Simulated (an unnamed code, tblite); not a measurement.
# The cluster S4: spin states and exact exchange

Is the singlet the ground state of the cluster S4? Other spin states are computed and compared level by level.

Method: as each input shows; program: unnamed code, Gaussian basis.

Levels to be run: triplet, relaxed (GFN1-xTB, GFN2-xTB, PBE0-D4/def2-TZVP, PBE-D4/def2-TZVP, r2SCAN-D4/def2-TZVP, HSE06-D4/def2-TZVP, ωB97X-V/def2-TZVP, LC-ωPBE/def2-TZVP, r2SCANh-D4/def2-TZVP, BLYP-D4/def2-TZVP, HF/STO-3G, CCSD(T)/def2-TZVPP, MP2/def2-TZVP, RPA/def2-TZVP); quintet, relaxed (GFN1-xTB, GFN2-xTB, PBE0-D4/def2-TZVP, PBE-D4/def2-TZVP, r2SCAN-D4/def2-TZVP, HSE06-D4/def2-TZVP, ωB97X-V/def2-TZVP, LC-ωPBE/def2-TZVP, r2SCANh-D4/def2-TZVP, BLYP-D4/def2-TZVP, HF/STO-3G, CCSD(T)/def2-TZVPP, MP2/def2-TZVP, RPA/def2-TZVP); broken-symmetry singlet, at the geometry of the singlet (PBE0-D4/def2-TZVP, PBE-D4/def2-TZVP, r2SCAN-D4/def2-TZVP); the singlet's energies come from earlier runs.

### Step 1. The geometry

The singlet was relaxed beforehand with PBE0-D4/def2-TZVP. At that level it is the lowest of the isomers that a small search found.

4 atoms, charge 0, spin multiplicity 1.

Atoms are counted from 1 here; the program's logs count them from 0.

Bond lengths: S1–S3 1.897 Å, S2–S3 2.074 Å, S2–S4 1.897 Å. Angles: S3–S2–S4 106.6°, S1–S3–S2 106.5°.

### Step 2. Relaxing the triplet

Input file in.yaml:

```yaml
crystal:
  periodic: [false, false, false]
  atoms:
    - {symbol: S, position_ang: [-0.373041, 1.780582, 0.067643]}
    - {symbol: S, position_ang: [0.015316, -1.378840, -0.016963]}
    - {symbol: S, position_ang: [-1.357804, 0.163107, 0.178296]}
    - {symbol: S, position_ang: [1.715529, -0.564848, -0.228976]}
basis:
  gaussian: {orbitals: def2-TZVP}
magnetization: {spin_polarized: true, initial_magnetization: 2}
hamiltonian: {xc: pbe0, dispersion: d4}
scf: {lower_state_search: "off"}
output: {orbitals: {seedname: orbitals}}
relax: {f_tol: 0.02, max_steps: 100}
```

On the command line:

```sh
$ dft run in.yaml --threads 4 --pin off --events-out ev --progress --plain --max-ram 3916MiB
```

The program printed, cut to the lines that bear on the results:

```text
Functional definition: PBE0
  name "PBE0"
  cite "Adamo & Barone, J. Chem. Phys. 110, 6158 (1999) doi:10.1063/1.478522"
  cite "Perdew, Burke & Ernzerhof, Phys. Rev. Lett. 77, 3865 (1996) doi:10.1103/PhysRevLett.77.3865"
  parent pbe
[...]
1084 factors; their error is unknown
[...]
mean field -43327.19958997 eV, -1592.2452167006 hartree, gradient 3.3e-6 eV, S^2 2.011592; 0 other end points of the search recorded, 0 dependent functions left out
[...]
reference -43327.19961316 eV, -1592.2452175530 hartree; 33, 31 occupied and 115, 117 virtual orbitals, 1084 factors
[...]
relax step   7: F+E_penalty+E_count = -43327.63430216 eV  Δ(F+E_penalty+E_count) = -5.308e-4 eV  max|allowed force component| = 1.112e-2 eV/Å  Δτ_max = 0.0114 Å  (26 SCF iters, accepted)
Total energy: -43327.63432549 eV, -1592.2611929365 hartree
Atom 0 at    -0.358876     1.791744     0.065930 Å, force     0.001412    -0.002012    -0.000161 eV/Å
Atom 1 at     0.102705    -1.503866    -0.029686 Å, force     0.001054    -0.000676    -0.000086 eV/Å
Atom 2 at    -1.472682     0.264241     0.194333 Å, force     0.008650    -0.001270    -0.001196 eV/Å
Atom 3 at     1.728854    -0.552118    -0.230578 Å, force    -0.011117     0.003959     0.001444 eV/Å
Dipole moment:    -0.084764    -0.076777     0.010186 e Å
Checks for a lower state left out: stability, starts, cluster_reference, orbital_swaps, neighbouring_geometries, increment
```

It took 17 s on 4 threads of Arm Neoverse V1, shared host.

Step by step: (the energy doesn't fall at every step)

```tsv
step	energy from step 1 (eV)	largest force component (eV/Å)
1	0.0000	1.8755
2	-0.1651	0.6237
3	-0.2013	0.4833
4	-0.2475	0.3421
5	-0.2253	0.8723
6	-0.2563	0.0555
7	-0.2569	0.0111
```

Close pairs (by a distance rule), those that changed most:

```tsv
bond	before (Å)	after (Å)	change (Å)
S2–S3	2.074	2.379	+0.305
S1–S3	1.897	1.895	-0.002
S2–S4	1.897	1.895	-0.002
```

### Step 3. Triplet, first pass, PBE0-D4/def2-SVP

start.molden holds the orbitals of an earlier run on this state, given as this run's starting guess.

Input file in.yaml:

```yaml
crystal:
  periodic: [false, false, false]
  atoms:
    - {symbol: S, position_ang: [-0.358876, 1.791744, 0.065930]}
    - {symbol: S, position_ang: [0.102705, -1.503866, -0.029686]}
    - {symbol: S, position_ang: [-1.472682, 0.264241, 0.194333]}
    - {symbol: S, position_ang: [1.728854, -0.552118, -0.230578]}
basis:
  gaussian: {orbitals: def2-SVP, initial_orbitals: start.molden}
magnetization: {spin_polarized: true, initial_magnetization: 2}
hamiltonian: {xc: pbe0, dispersion: d4}
output: {orbitals: {seedname: orbitals}}
```

Launched as before.

The program printed, cut to the lines that bear on the results:

```text
Functional definition: PBE0
  name "PBE0"
  cite "Adamo & Barone, J. Chem. Phys. 110, 6158 (1999) doi:10.1063/1.478522"
  cite "Perdew, Burke & Ernzerhof, Phys. Rev. Lett. 77, 3865 (1996) doi:10.1103/PhysRevLett.77.3865"
  parent pbe
[...]
647 factors; integrals over basis functions are off by at most 9.6e-4 eV
[...]
mean field -43312.11583671 eV, -1591.6908989925 hartree, gradient 2.6e-5 eV, S^2 2.005979; 3 other end points of the search recorded, 0 dependent functions left out
reference -43312.11585009 eV, -1591.6908994842 hartree; 33, 31 occupied and 39, 41 virtual orbitals, 647 factors
Total energy: -43312.29069322 eV, -1591.6973248508 hartree
```

It took 1.6 s on 4 threads of Arm Neoverse V1, shared host.

Report: HOMO -6.50 eV, LUMO -4.23 eV (over both spins); ⟨S²⟩ 2.006 (pure: 2.00).

### Step 4. Triplet, GFN1-xTB

Tight binding, by tblite at 300 K electronic temperature and without a spin-polarisation term:

```python
tblite.interface.Calculator('GFN1-xTB', numbers, positions, charge=0, uhf=2).singlepoint()
```

Energy -399.8354 eV.

### Step 5. Triplet, GFN2-xTB

Tight binding, by tblite at 300 K electronic temperature and without a spin-polarisation term:

```python
tblite.interface.Calculator('GFN2-xTB', numbers, positions, charge=0, uhf=2).singlepoint()
```

Energy -353.5691 eV.

### Step 6. Triplet, PBE0-D4/def2-TZVP

in.yaml, as its differences from that of step 3:

```diff
@@ -8,5 +8,6 @@
 basis:
-  gaussian: {orbitals: def2-SVP, initial_orbitals: start.molden}
+  gaussian: {orbitals: def2-TZVP, initial_orbitals: start.molden}
 magnetization: {spin_polarized: true, initial_magnetization: 2}
 hamiltonian: {xc: pbe0, dispersion: d4}
+scf: {omitted_lower_state_checks: [starts]}
 output: {orbitals: {seedname: orbitals}}
```

Same command.

The program printed, cut to the lines that bear on the results:

```text
Functional definition: PBE0
  name "PBE0"
  cite "Adamo & Barone, J. Chem. Phys. 110, 6158 (1999) doi:10.1063/1.478522"
  cite "Perdew, Burke & Ernzerhof, Phys. Rev. Lett. 77, 3865 (1996) doi:10.1103/PhysRevLett.77.3865"
  parent pbe
[...]
1084 factors; their error is unknown
[...]
mean field -43327.45945904 eV, -1592.2547667131 hartree, gradient 2.7e-5 eV, S^2 2.012189; 0 other end points of the search recorded, 0 dependent functions left out
reference -43327.45948237 eV, -1592.2547675704 hartree; 33, 31 occupied and 115, 117 virtual orbitals, 1084 factors
Total energy: -43327.63432551 eV, -1592.2611929370 hartree
Checks for a lower state left out: starts
```

It took 3.1 s on 4 threads of Arm Neoverse V1, shared host.

Report: HOMO -6.52 eV, LUMO -4.26 eV (over both spins); ⟨S²⟩ 2.012 (pure: 2.00).

### Step 7. Triplet, PBE-D4/def2-TZVP

in.yaml, as its differences from that of step 6:

```diff
@@ -10,3 +10,3 @@
 magnetization: {spin_polarized: true, initial_magnetization: 2}
-hamiltonian: {xc: pbe0, dispersion: d4}
+hamiltonian: {xc: pbe, dispersion: d4}
 scf: {omitted_lower_state_checks: [starts]}
```

The command is unchanged.

The program printed, cut to the lines that bear on the results:

```text
Functional definition: PBE
  name "PBE"
  cite "Perdew, Burke & Ernzerhof, Phys. Rev. Lett. 77, 3865 (1996) doi:10.1103/PhysRevLett.77.3865"
  parent pbe
[...]
1044 factors; their error is unknown
[...]
mean field -43324.55238133 eV, -1592.1479335775 hartree, gradient 1.4e-5 eV, S^2 2.005633; 0 other end points of the search recorded, 0 dependent functions left out
reference -43324.55241230 eV, -1592.1479347155 hartree; 33, 31 occupied and 115, 117 virtual orbitals, 1044 factors
Total energy: -43324.75828499 eV, -1592.1555003975 hartree
Checks for a lower state left out: starts
```

Wall time 1.9 s (4 threads of Arm Neoverse V1, shared host).

Report: HOMO -5.25 eV, LUMO -5.13 eV (over both spins); ⟨S²⟩ 2.006 (pure: 2.00).

### Step 8. Triplet, r2SCAN-D4/def2-TZVP

in.yaml, as its differences from that of step 7:

```diff
@@ -10,3 +10,3 @@
 magnetization: {spin_polarized: true, initial_magnetization: 2}
-hamiltonian: {xc: pbe, dispersion: d4}
+hamiltonian: {xc: r2scan, dispersion: d4}
 scf: {omitted_lower_state_checks: [starts]}
```

Launched as before.

The program printed, cut to the lines that bear on the results:

```text
Functional definition: r2SCAN
  name "r2SCAN"
  cite "Furness, Kaplan, Ning, Perdew & Sun, J. Phys. Chem. Lett. 11, 8208 (2020) doi:10.1021/acs.jpclett.0c02405"
  cite "Furness, Kaplan, Ning, Perdew & Sun, J. Phys. Chem. Lett. 11, 9248 (2020) doi:10.1021/acs.jpclett.0c03077"
  parent r2scan
[...]
1044 factors; their error is unknown
[...]
mean field -43339.83508286 eV, -1592.7095624997 hartree, gradient 2.1e-5 eV, S^2 2.012254; 0 other end points of the search recorded, 0 dependent functions left out
reference -43339.83509305 eV, -1592.7095628744 hartree; 33, 31 occupied and 115, 117 virtual orbitals, 1044 factors
Total energy: -43339.87785653 eV, -1592.7111344031 hartree
Checks for a lower state left out: starts
```

Wall time 4.1 s (4 threads of Arm Neoverse V1, shared host).

From the report: HOMO -5.60 eV, LUMO -5.01 eV (over both spins); ⟨S²⟩ 2.012 (pure: 2.00).

### Step 9. Triplet, HSE06-D4/def2-TZVP

in.yaml, as its differences from that of step 8:

```diff
@@ -10,3 +10,3 @@
 magnetization: {spin_polarized: true, initial_magnetization: 2}
-hamiltonian: {xc: r2scan, dispersion: d4}
+hamiltonian: {xc: hse06, dispersion: d4}
 scf: {omitted_lower_state_checks: [starts]}
```

Launched as before.

The program printed, cut to the lines that bear on the results:

```text
Functional definition: HSE06
  name "HSE06"
  cite "Heyd, Scuseria & Ernzerhof, J. Chem. Phys. 118, 8207 (2003) doi:10.1063/1.1564060"
  cite "Krukau, Vydrov, Izmaylov & Scuseria, J. Chem. Phys. 125, 224106 (2006) doi:10.1063/1.2404663"
  cite "Heyd & Scuseria, J. Chem. Phys. 120, 7274 (2004) doi:10.1063/1.1668634"
  cite "Ernzerhof & Perdew, J. Chem. Phys. 109, 3313 (1998) doi:10.1063/1.476928"
[...]
1084 factors; their error is unknown
53 factors; integrals over basis functions are off by at most 9.4e-7 eV
[...]
mean field -43326.70038407 eV, -1592.2268712222 hartree, gradient 2.0e-5 eV, S^2 2.011989; 0 other end points of the search recorded, 0 dependent functions left out
reference -43326.70041513 eV, -1592.2268723638 hartree; 33, 31 occupied and 115, 117 virtual orbitals, 1084 factors
Total energy: -43326.86614752 eV, -1592.2329629166 hartree
Checks for a lower state left out: starts
```

Run time: 2.9 s. Hardware: 4 threads of Arm Neoverse V1, shared host.

Report: HOMO -6.12 eV, LUMO -4.64 eV (over both spins); ⟨S²⟩ 2.012 (pure: 2.00).

### Step 10. Triplet, ωB97X-V/def2-TZVP

in.yaml, as its differences from that of step 9:

```diff
@@ -10,3 +10,3 @@
 magnetization: {spin_polarized: true, initial_magnetization: 2}
-hamiltonian: {xc: hse06, dispersion: d4}
+hamiltonian: {xc: {name: wB97X-V}}
 scf: {omitted_lower_state_checks: [starts]}
```

The command is unchanged.

The program printed, cut to the lines that bear on the results:

```text
Functional definition: wB97X-V
  name "wB97X-V"
  cite "Mardirossian & Head-Gordon, Phys. Chem. Chem. Phys. 16, 9904 (2014) doi:10.1039/C3CP54374A"
  cite "Becke, J. Chem. Phys. 107, 8554 (1997) doi:10.1063/1.475007"
  cite "Vydrov & Van Voorhis, J. Chem. Phys. 133, 244103 (2010) doi:10.1063/1.3521275"
[...]
      + integral(e_c_pw_opposite_spin*poly(b97_u_opposite, cos0, cos1)) + vv10(b, c)
[...]
1084 factors; their error is unknown
176 factors; integrals over basis functions are off by at most 3.9e-5 eV
[...]
mean field -43335.30482206 eV, -1592.5430784859 hartree, gradient 1.4e-5 eV, S^2 2.013639; 0 other end points of the search recorded, 0 dependent functions left out
reference -43335.30482075 eV, -1592.5430784379 hartree; 33, 31 occupied and 115, 117 virtual orbitals, 1084 factors
Total energy: -43335.30482075 eV, -1592.5430784379 hartree
Checks for a lower state left out: starts
```

Wall time 7.5 s (4 threads of Arm Neoverse V1, shared host); peak memory 0.63 GiB.

From the report: HOMO -8.72 eV, LUMO -2.23 eV (over both spins); ⟨S²⟩ 2.014 (pure: 2.00).

### Step 11. Triplet, LC-ωPBE/def2-TZVP

in.yaml, as its differences from that of step 10:

```diff
@@ -10,3 +10,3 @@
 magnetization: {spin_polarized: true, initial_magnetization: 2}
-hamiltonian: {xc: {name: wB97X-V}}
+hamiltonian: {xc: {name: LC-wPBE}}
 scf: {omitted_lower_state_checks: [starts]}
```

Same command.

The program printed, cut to the lines that bear on the results:

```text
Functional definition: LC-wPBE
  name "LC-wPBE"
  cite "Vydrov & Scuseria, J. Chem. Phys. 125, 234109 (2006) doi:10.1063/1.2409292"
  cite "Heyd & Scuseria, J. Chem. Phys. 120, 7274 (2004) doi:10.1063/1.1668634"
  cite "Ernzerhof & Perdew, J. Chem. Phys. 109, 3313 (1998) doi:10.1063/1.476928"
  cite "Perdew, Burke & Ernzerhof, Phys. Rev. Lett. 77, 3865 (1996) doi:10.1103/PhysRevLett.77.3865"
  parent pbe
[...]
1044 factors; their error is unknown
272 factors; integrals over basis functions are off by at most 3.1e-5 eV
[...]
mean field -43329.15730570 eV, -1592.3171614269 hartree, gradient 2.7e-5 eV, S^2 2.020041; 0 other end points of the search recorded, 0 dependent functions left out
reference -43329.15730571 eV, -1592.3171614271 hartree; 33, 31 occupied and 115, 117 virtual orbitals, 1044 factors
Total energy: -43329.15730571 eV, -1592.3171614271 hartree
Checks for a lower state left out: starts
```

Run time: 3.8 s. Hardware: 4 threads of Arm Neoverse V1, shared host.

Report: HOMO -9.20 eV, LUMO -2.00 eV (over both spins); ⟨S²⟩ 2.020 (pure: 2.00).

### Step 12. Triplet, r2SCANh-D4/def2-TZVP

in.yaml, as its differences from that of step 11:

```diff
@@ -10,3 +10,3 @@
 magnetization: {spin_polarized: true, initial_magnetization: 2}
-hamiltonian: {xc: {name: LC-wPBE}}
+hamiltonian: {xc: {name: r2SCANh}, dispersion: d4}
 scf: {omitted_lower_state_checks: [starts]}
```

The command is unchanged.

The program printed, cut to the lines that bear on the results:

```text
Functional definition: r2SCANh
  name "r2SCANh"
  cite "Bursch, Neugebauer, Ehlert & Grimme, J. Chem. Phys. 156, 134105 (2022) doi:10.1063/5.0086040"
  cite "Furness, Kaplan, Ning, Perdew & Sun, J. Phys. Chem. Lett. 11, 8208 (2020) doi:10.1021/acs.jpclett.0c02405"
  cite "Furness, Kaplan, Ning, Perdew & Sun, J. Phys. Chem. Lett. 11, 9248 (2020) doi:10.1021/acs.jpclett.0c03077"
  parent r2scan
[...]
1044 factors; their error is unknown
[...]
mean field -43339.48431045 eV, -1592.6966718514 hartree, gradient 2.3e-5 eV, S^2 2.014744; 0 other end points of the search recorded, 0 dependent functions left out
reference -43339.48431978 eV, -1592.6966721944 hartree; 33, 31 occupied and 115, 117 virtual orbitals, 1044 factors
Total energy: -43339.53191161 eV, -1592.6984211617 hartree
Checks for a lower state left out: starts
```

It took 6 s on 4 threads of Arm Neoverse V1, shared host.

From the report: HOMO -6.06 eV, LUMO -4.67 eV (over both spins); ⟨S²⟩ 2.015 (pure: 2.00).

### Step 13. Triplet, BLYP-D4/def2-TZVP

in.yaml, as its differences from that of step 12:

```diff
@@ -10,3 +10,3 @@
 magnetization: {spin_polarized: true, initial_magnetization: 2}
-hamiltonian: {xc: {name: r2SCANh}, dispersion: d4}
+hamiltonian: {xc: {name: BLYP}, dispersion: d4}
 scf: {omitted_lower_state_checks: [starts]}
```

Same command.

The program printed, cut to the lines that bear on the results:

```text
Functional definition: BLYP
  name "BLYP"
  cite "Becke, Phys. Rev. A 38, 3098 (1988) doi:10.1103/PhysRevA.38.3098"
  cite "Lee, Yang & Parr, Phys. Rev. B 37, 785 (1988) doi:10.1103/PhysRevB.37.785"
[...]
1044 factors; their error is unknown
[...]
mean field -43342.92493393 eV, -1592.8231124323 hartree, gradient 1.4e-5 eV, S^2 2.005206; 0 other end points of the search recorded, 0 dependent functions left out
reference -43342.92522885 eV, -1592.8231232704 hartree; 33, 31 occupied and 115, 117 virtual orbitals, 1044 factors
Total energy: -43343.37559977 eV, -1592.8396740962 hartree
Checks for a lower state left out: starts
```

Wall time 1.9 s (4 threads of Arm Neoverse V1, shared host).

From the report: HOMO -5.04 eV, LUMO -4.99 eV (over both spins); ⟨S²⟩ 2.005 (pure: 2.00).

### Step 14. Triplet, HF/STO-3G

in.yaml, as its differences from that of step 13:

```diff
@@ -8,5 +8,5 @@
 basis:
-  gaussian: {orbitals: def2-TZVP, initial_orbitals: start.molden}
+  gaussian: {orbitals: STO-3G}
 magnetization: {spin_polarized: true, initial_magnetization: 2}
-hamiltonian: {xc: {name: BLYP}, dispersion: d4}
+hamiltonian: {xc: hf}
 scf: {omitted_lower_state_checks: [starts]}
```

Same command.

The program printed, cut to the lines that bear on the results:

```text
Functional definition: HF
  name "HF"
  cite "Fock, Z. Phys. 61, 126 (1930) doi:10.1007/BF01340294"
  parent pbe
[...]
384 factors; integrals over basis functions are off by at most 1.2e-5 eV
[...]
mean field -42793.82409261 eV, -1572.6440287076 hartree, gradient 3.8e-5 eV, S^2 2.199221; 1 other end points of the search recorded, 0 dependent functions left out
reference -42793.82409261 eV, -1572.6440287076 hartree; 33, 31 occupied and 3, 5 virtual orbitals, 384 factors
Total energy: -42793.82409261 eV, -1572.6440287076 hartree
Checks for a lower state left out: starts
```

Wall time 0.25 s (4 threads of Arm Neoverse V1, shared host).

Report: HOMO -5.75 eV, LUMO 5.23 eV (over both spins); ⟨S²⟩ 2.199 (pure: 2.00); the next solution that the search met lies 0.033 eV higher. Doubts: spin contamination.

(Part 1 of 3 ends here.)
